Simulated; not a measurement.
With plane-wave PAW PBEsol, La2O3 in the La2O3 or Ni2Al3 type structure (P-3m1) relaxes to a = 3.906 Å, c = 6.041 Å. O on 2d has 4 nearest neighbours from 2.35 Å (tetrahedral); O on 1a has 6 nearest neighbours from 2.70 Å (octahedral). Its formation energy from the elements is -3.42 eV/atom, with no fitted shifts.

It is gapped at this level: 3.77 eV (indirect). The valence maximum lies on the H–A line, 24 % of the way from H and the conduction minimum at K (2 equivalent valleys). The screened hybrid HSE06 puts the gap at 5.30 eV. Gap from PBEsol with spin–orbit coupling: 3.76 eV. Electrons at the band edge weigh 1.3 mₑ (isotropic).

The bulk modulus is 1170 kbar. The relaxed-ion elastic constants in GPa are C11 = 216, C12 = 131, C13 = 86.4, C14 = 29.6, C33 = 133, C44 = 64.2. The elastic constants imply a Debye temperature near 337 K. Perturbation theory gives ε∞ = 4.91 (xx = yy), 4.84 (zz). Born charges are La +4.10, O -2.76 to -2.68 e.

Measured, for comparison: gap (eV) 5.50 [optical gap; temperature not stated; phase assumed; as given in arXiv:1208.0503] against 3.77 (3.76 with spin–orbit coupling); HSE06 5.30; a (Å) 3.934 [room temperature; 300 K; as given in Juan A. Santana, Jaron T. Krogel, Paul R. C. Kent et al., The Journal of Chemical Physics (2016), arXiv:1608.06321] against 3.906; c (Å) 6.130 [temperature not stated; as given in arXiv:1107.4261] against 6.041. The calculation is for a static lattice.

Symmetry was held in the PBEsol relaxation. The references are the lowest solids computed at this level, not always the standard phases (solids in place of the gases). Spin–orbit coupling is left out wherever it is not named.

Potentials: the earlier of the program's two PAW sets. The files were generated under PBE; for other functionals the program regenerates the frozen cores, and for LDA and PBEsol the local potential too.
